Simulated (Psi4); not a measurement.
# COF2 (carbonyl fluoride): a chain of runs

Wanted: a structure relaxation (wB97X-D/aug-cc-pVDZ), then the harmonic vibrations of COF2 (carbonyl fluoride). The job is set up through an ASE script.

Program for the calculation: Psi4 1.11.

**The experiment to reproduce.**

NIST CCCBDB quotes, for the gas: dipole moment 0.95 D.

The runs below are set against these values where they give the same quantity.

### 1 The system as given

COF2 has 4 atoms, charge 0, and is taken as a singlet. SMILES: `O=C(F)F`. All atoms were displaced at random from a relaxed shape. The run starts from this shape.

Bond lengths: O1–C2 1.129 Å, C2–F3 1.286 Å, C2–F4 1.338 Å. Angles: O1–C2–F3 130.8°, O1–C2–F4 120.0°, F3–C2–F4 105.6°.

### 2 A structure relaxation at wB97X-D/aug-cc-pVDZ (density fitting) (run 1)

Input file run.py:

```python
import numpy as np
from ase.calculators.psi4 import Psi4
from ase import Atoms
from ase.optimize import LBFGS

mol = Atoms(['O', 'C', 'F', 'F'], positions=[
    [-1.193921, -0.204643, 0.104753],
    [-0.072592, -0.080167, 0.134732],
    [0.858867, -0.916840, 0.427461],
    [0.514706, 0.868546, -0.603949],
])
calc = Psi4(atoms=mol, method='wb97x-d', basis='aug-cc-pVDZ', memory='1600MB', num_threads=1, charge=0, multiplicity=1, label='calc')
mol.calc = calc

opt = LBFGS(mol)
done = opt.run(fmax=0.05, steps=60)
print('converged:', done)
for s, p in zip(mol.symbols, mol.positions):
    print(f'{s:2s} {p[0]:12.6f} {p[1]:12.6f} {p[2]:12.6f}')
```

Launch:

```
$ python run.py
```

calc.dat:

```text
gradient() will perform analytic gradient computation.

   => Loading Basis Set <=

    Name: AUG-CC-PVDZ
    Role: ORBITAL
    Keyword: BASIS

   => WB97X-D: Empirical Dispersion <=

    Chai and Head-Gordon Dispersion Correction

        s6 =       1.000000

         ---------------------------------------------------------
                                   SCF
                              RKS Reference
                        1 Threads,   1525 MiB Core
         ---------------------------------------------------------

  ==> Geometry <==

    Molecular point group: c1
    Full point group: C1

    Geometry (in Angstrom), charge = 0, multiplicity = 1:

       Center              X                  Y                   Z               Mass
    ------------   -----------------  -----------------  -----------------  -----------------
         O           -1.321947254035    -0.141297265347     0.148609578573    15.994914619570
         C           -0.160946574378    -0.018700825474     0.017740546708    12.000000000000
         F            0.766507805275    -0.846262736586     0.458090251182    18.998403162730
         F            0.448109663085     0.977034127192    -0.594411396661    18.998403162730

  Running in c1 symmetry.

  Rotational constants: A =      0.39175  B =      0.38906  C =      0.19520 [cm^-1]
  Rotational constants: A =  11744.29687  B =  11663.60462  C =   5851.90793 [MHz]
  Nuclear repulsion =  119.370202118478858

  Charge       = 0
  Multiplicity = 1
  Electrons    = 32
  Nalpha       = 16
  Nbeta        = 16

  ==> Algorithm <==

  SCF Algorithm Type is DF.
  DIIS enabled.
  MOM disabled.
  Fractional occupation disabled.
  Guess Type is SAD.
  Energy threshold   = 1.00e-08
  Density threshold  = 1.00e-08
  Integral threshold = 1.00e-12

  ==> Primary Basis <==

  Basis Set: AUG-CC-PVDZ
    Blend: AUG-CC-PVDZ
    Number of shells: 36
    Number of basis functions: 92
    Number of Cartesian functions: 100
    Spherical Harmonics?: true
    Max angular momentum: 2

  ==> DFT Potential <==

   => LibXC <=

    Version 7.1.2

   => Composite Functional: WB97X-D <=

    wB97X-D Hyb-GGA Exchange-Correlation Functional

    Deriv               =              1
    GGA                 =           TRUE
    Meta                =          FALSE

    Exchange Hybrid     =           TRUE
    MP2 Hybrid          =          FALSE

   => Exchange-Correlation Functionals <=

    1.0000   wB97X-D range-separated functional

   => Exact (HF) Exchange <=

    0.7780            HF,LR [omega = 0.2000]
    0.2220               HF

   => LibXC Density Thresholds  <==

    XC_HYB_GGA_XC_WB97X_D:  1.00E-14

   => Molecular Quadrature <=

    Radial Scheme          =       TREUTLER
    Pruning Scheme         =           NONE
    Nuclear Scheme         =       TREUTLER

    Blocking Scheme        =         OCTREE
    BS radius alpha        =              1
    Pruning alpha          =              1
    Radial Points          =             75
    Spherical Points       =            302
    Total Points           =          88407
    Total Blocks           =            730
    Max Points             =            256
    Max Functions          =             92
    Weights Tolerance      =       1.00E-15

   => Loading Basis Set <=

    Name: (AUG-CC-PVDZ AUX)
    Role: JKFIT
    Keyword: DF_BASIS_SCF

  ==> Integral Setup <==

  DFHelper Memory: AOs need 0.067 GiB; user supplied 0.895 GiB.
  SCF_SUBTYPE=INCORE selected. In-core MEM_DF algorithm will be used.
  Using in-core AOs.

  ==> MemDFJK: Density-Fitted J/K Matrices <==

    J tasked:                   Yes
    K tasked:                   Yes
    wK tasked:                  Yes
    Omega:                2.000E-01
    Memory [MiB]:               916
    Algorithm:                 Core
    Schwarz Cutoff:           1E-12
    Mask sparsity (%):       0.0000
    Fitting Condition:        1E-10

   => Auxiliary Basis Set <=

  Basis Set: (AUG-CC-PVDZ AUX)
    Blend: AUG-CC-PVDZ-JKFIT
    Number of shells: 112
    Number of basis functions: 344
    Number of Cartesian functions: 404
    Spherical Harmonics?: true
    Max angular momentum: 3

  Cached 100.0% of DFT collocation blocks in 0.222 [GiB].

  Minimum eigenvalue in the overlap matrix is 1.5873092779E-03.
  Reciprocal condition number of the overlap matrix is 2.5012067188E-04.
    Using symmetric orthogonalization.

  ==> Pre-Iterations <==

  SCF Guess: Superposition of Atomic Densities via on-the-fly atomic UHF (no occupation information).

   -------------------------
    Irrep   Nso     Nmo
   -------------------------
     A         92      92
   -------------------------
    Total      92      92
   -------------------------

  ==> Iterations <==

                           Total Energy        Delta E     RMS |[F,P]|

   @DF-RKS iter SAD:  -312.50416538085466   -3.12504e+02   0.00000e+00
   @DF-RKS iter   1:  -312.80732911218178   -3.03164e-01   7.30938e-03 ADIIS/DIIS
   @DF-RKS iter   2:  -312.65605075387168    1.51278e-01   1.03031e-02 ADIIS/DIIS
   @DF-RKS iter   3:  -312.96476099843750   -3.08710e-01   9.95537e-04 ADIIS/DIIS
   @DF-RKS iter   4:  -312.96714986718126   -2.38887e-03   3.73918e-04 ADIIS/DIIS
   @DF-RKS iter   5:  -312.96753110989056   -3.81243e-04   6.59273e-05 DIIS
   @DF-RKS iter   6:  -312.96754964456795   -1.85347e-05   1.88375e-05 DIIS
   @DF-RKS iter   7:  -312.96755165105122   -2.00648e-06   3.21408e-06 DIIS
   @DF-RKS iter   8:  -312.96755178685038   -1.35799e-07   5.76983e-07 DIIS
   @DF-RKS iter   9:  -312.96755179072568   -3.87530e-09   2.15930e-07 DIIS
   @DF-RKS iter  10:  -312.96755179085397   -1.28296e-10   1.16994e-07 DIIS
   @DF-RKS iter  11:  -312.96755179089394   -3.99609e-11   1.07236e-08 DIIS
   @DF-RKS iter  12:  -312.96755179089433   -3.97904e-13   1.62594e-09 DIIS
  Energy and wave function converged.

  ==> Post-Iterations <==

   Electrons on quadrature grid:
      Ntotal   =   32.0000009874 ; deviation = 9.874e-07

    Orbital Energies [Eh]
    ---------------------

    Doubly Occupied:

       1A    -24.921339     2A    -24.920973     3A    -19.331525
       4A    -10.575131     5A     -1.457922     6A     -1.386357
       7A     -1.230638     8A     -0.805325     9A     -0.731405
      10A     -0.681977    11A     -0.653689    12A     -0.583317
      13A     -0.577641    14A     -0.562523    15A     -0.499774
      16A     -0.456389

    Virtual:

      17A      0.047076    18A      0.056545    19A      0.090306
      20A      0.094918    21A      0.096070    22A      0.189419
      23A      0.210408    24A      0.221864    25A      0.231364
      26A      0.248875    27A      0.257008    28A      0.302186
      29A      0.308040    30A      0.316818    31A      0.325113
      32A      0.337821    33A      0.340219    34A      0.380744
      35A      0.421028    36A      0.498267    37A      0.498282
      38A      0.543516    39A      0.574690    40A      0.669356
      41A      0.675194    42A      0.701358    43A      0.796676
      44A      0.869545    45A      0.897710    46A      1.025668
      47A      1.039669    48A      1.043686    49A      1.077825
      50A      1.210635    51A      1.221173    52A      1.223627
      53A      1.241758    54A      1.312842    55A      1.330896
      56A      1.335847    57A      1.393262    58A      1.406287
      59A      1.471451    60A      1.476304    61A      1.502681
      62A      1.520405    63A      1.610738    64A      1.654288
      65A      1.655068    66A      1.795488    67A      1.811298
      68A      2.038570    69A      2.048220    70A      2.067269
      71A      2.139344    72A      2.265838    73A      2.297743
      74A      2.457878    75A      2.944606    76A      3.125627
      77A      3.336405    78A      3.352591    79A      3.402073
      80A      3.410097    81A      3.557834    82A      3.800424
      83A      4.499463    84A      4.502937    85A      4.529308
      86A      4.539739    87A      4.552768    88A      4.588937
      89A      4.592796    90A      4.624652    91A      4.742938
      92A      4.798357

    Final Occupation by Irrep:
              A
    DOCC [    16 ]
    NA   [    16 ]
    NB   [    16 ]

  @DF-RKS Final Energy:  -312.96755179089433

   => Energetics <=

    Nuclear Repulsion Energy =            119.3702021184788578
    One-Electron Energy =                -669.0766497628646903
    Two-Electron Energy =                 261.3740732824345514
    DFT Exchange-Correlation Energy =     -24.6350209519656040
    Empirical Dispersion Energy =          -0.0001564769774210
    VV10 Nonlocal Energy =                  0.0000000000000000
    Total Energy =                       -312.9675517908943334

Computation Completed

Properties will be evaluated at   0.000000,   0.000000,   0.000000 [a0]

Properties computed using the SCF density matrix

 Multipole Moments:

 ------------------------------------------------------------------------------------
     Multipole            Electronic (a.u.)      Nuclear  (a.u.)        Total (a.u.)
 ------------------------------------------------------------------------------------

 L = 1.  Multiply by 2.5417464519 to convert [e a0] to [Debye]
 Dipole X            :          1.5694698           -1.1521665            0.4173033
 Dipole Y            :          0.1665128           -0.1240427            0.0424701
 Dipole Z            :         -0.1765429            0.1293132           -0.0472297
 Magnitude           :                                                    0.4221094

 ------------------------------------------------------------------------------------

	total time  =          3 seconds =       0.05 minutes

         ------------------------------------------------------------
                                   SCF GRAD
         ------------------------------------------------------------

  ==> Geometry <==

    Molecular point group: c1
    Full point group: C1

    Geometry (in Angstrom), charge = 0, multiplicity = 1:

       Center              X                  Y                   Z               Mass
    ------------   -----------------  -----------------  -----------------  -----------------
         O           -1.321947254035    -0.141297265347     0.148609578573    15.994914619570
         C           -0.160946574378    -0.018700825474     0.017740546708    12.000000000000
         F            0.766507805275    -0.846262736586     0.458090251182    18.998403162730
         F            0.448109663085     0.977034127192    -0.594411396661    18.998403162730

  Nuclear repulsion =  119.370202118478858

  ==> Basis Set <==

  Basis Set: AUG-CC-PVDZ
    Blend: AUG-CC-PVDZ
    Number of shells: 36
    Number of basis functions: 92
    Number of Cartesian functions: 100
    Spherical Harmonics?: true
    Max angular momentum: 2

  ==> DFJKGrad: Density-Fitted SCF Gradients <==

    Gradient:                    1
    J tasked:                  Yes
    K tasked:                  Yes
    wK tasked:                 Yes
    Omega:               2.000E-01
    Integrals threads:           1
    Memory [MiB]:             1144
    Schwarz Cutoff:          1E-12
    Fitting Condition:       1E-10

   => Auxiliary Basis Set <=

  Basis Set: (AUG-CC-PVDZ AUX)
    Blend: AUG-CC-PVDZ-JKFIT
    Number of shells: 112
    Number of basis functions: 344
    Number of Cartesian functions: 404
    Spherical Harmonics?: true
    Max angular momentum: 3

  ==> DFT Potential <==

   => LibXC <=

    Version 7.1.2

   => Composite Functional: WB97X-D <=

    wB97X-D Hyb-GGA Exchange-Correlation Functional

    Deriv               =              1
    GGA                 =           TRUE
    Meta                =          FALSE

    Exchange Hybrid     =           TRUE
    MP2 Hybrid          =          FALSE

   => Exchange-Correlation Functionals <=

    1.0000   wB97X-D range-separated functional

   => Exact (HF) Exchange <=

    0.7780            HF,LR [omega = 0.2000]
    0.2220               HF

   => LibXC Density Thresholds  <==

    XC_HYB_GGA_XC_WB97X_D:  1.00E-14

   => Molecular Quadrature <=

    Radial Scheme          =       TREUTLER
    Pruning Scheme         =           NONE
    Nuclear Scheme         =       TREUTLER

    Blocking Scheme        =         OCTREE
    BS radius alpha        =              1
    Pruning alpha          =              1
    Radial Points          =             75
    Spherical Points       =            302
    Total Points           =          88407
    Total Blocks           =            730
    Max Points             =            256
    Max Functions          =             92
    Weights Tolerance      =       1.00E-15

  -Total Gradient:
     Atom            X                  Y                   Z
    ------   -----------------  -----------------  -----------------
       1       -0.000460781273     0.000727351246    -0.000153172619
       2       -0.000149035676    -0.000650298777    -0.000239371758
       3        0.000786115931     0.000075509862     0.000106816905
       4       -0.000466306706     0.000034232094     0.000196482783

	total time  =          2 seconds =       0.03 minutes
```

Standard output:

```text
Step     Time          Energy          fmax
LBFGS:    0 hh:mm:ss    -8515.864473        5.885631
LBFGS:    1 hh:mm:ss    -8515.817890        7.867723
LBFGS:    2 hh:mm:ss    -8516.218532        1.997355
LBFGS:    3 hh:mm:ss    -8516.268493        1.185514
LBFGS:    4 hh:mm:ss    -8516.279458        0.260616
LBFGS:    5 hh:mm:ss    -8516.280865        0.044971
converged: True
O     -1.227835    -0.217210     0.156925
C     -0.066834    -0.094614     0.026056
F      0.860620    -0.922176     0.466406
F      0.542222     0.901121    -0.586096
```

Wall time 30 s (1 thread of INTEL XEON PLATINUM 8581C at 2.10GHz (Emerald Rapids), shared host); peak memory 0.6 GiB.

The path in brief:

| step | energy from the first frame kept (eV) | largest force (eV/Å) |
| --- | --- | --- |
| 0 | 0.0000 | 5.8856 |
| 1 | 0.0466 | 7.8677 |
| 2 | -0.3541 | 1.9973 |
| 3 | -0.4040 | 1.1855 |
| 4 | -0.4150 | 0.2606 |
| 5 | -0.4164 | 0.0450 |

After the run. Bond lengths: O1–C2 1.175 Å, C2–F3 1.319 Å, C2–F4 1.318 Å. Angles: O1–C2–F3 126.3°, O1–C2–F4 126.0°, F3–C2–F4 107.7°.

(Continued in part 2 of 2.)
